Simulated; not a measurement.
With the unnamed program at the PBEsol level (PAW), CuCl in the zinc blende structure (F-43m) relaxes to a = 5.290 Å. Cu has 4 nearest neighbours from 2.29 Å (tetrahedral); Cl has 4 nearest neighbours from 2.29 Å (tetrahedral). Against the elements it lies at -0.37 eV/atom, with no fitted shifts.

The Kohn–Sham gap is 0.55 eV (direct). The valence maximum lies at Γ and the conduction minimum at Γ. HSE06 on the same cell gives 2.45 eV. The electron mass is 0.20 mₑ (isotropic).

The bulk modulus is 62.9 GPa. The relaxed-ion elastic constants in GPa are C11 = 71.3, C12 = 58.7, C44 = 15.9. The elastic constants imply a Debye temperature near 201 K. Perturbation theory gives ε∞ = 5.59. Born charges are Cu +1.05, Cl -1.05 e.

Measured, for comparison: gap (eV) 3.39 [0 K or low temperature; 2 K; as given in arXiv:1206.3780] against 0.55; HSE06 2.45; a (Å) 5.409 [0 K or low temperature; extrapolated to low temperature; as given in arXiv:1206.3780] against 5.290; B₀ (GPa) 38.1 [temperature not stated; as given in Abhijith M. Gopakumar, M. K. Gupta, R. Mittal et al., Physical Chemistry Chemical Physics (2017), arXiv:1612.07068] against 62.9. The calculation is for a static lattice.

The cell was relaxed with PBEsol under the symmetry of its start. The run is not spin-polarised. The references are the lowest solids computed at this level, not always the standard phases (solids in place of the gases).

Potentials: the earlier of the program's two PAW sets. The files were generated under PBE; for other functionals the program regenerates the frozen cores, and for LDA and PBEsol the local potential too.
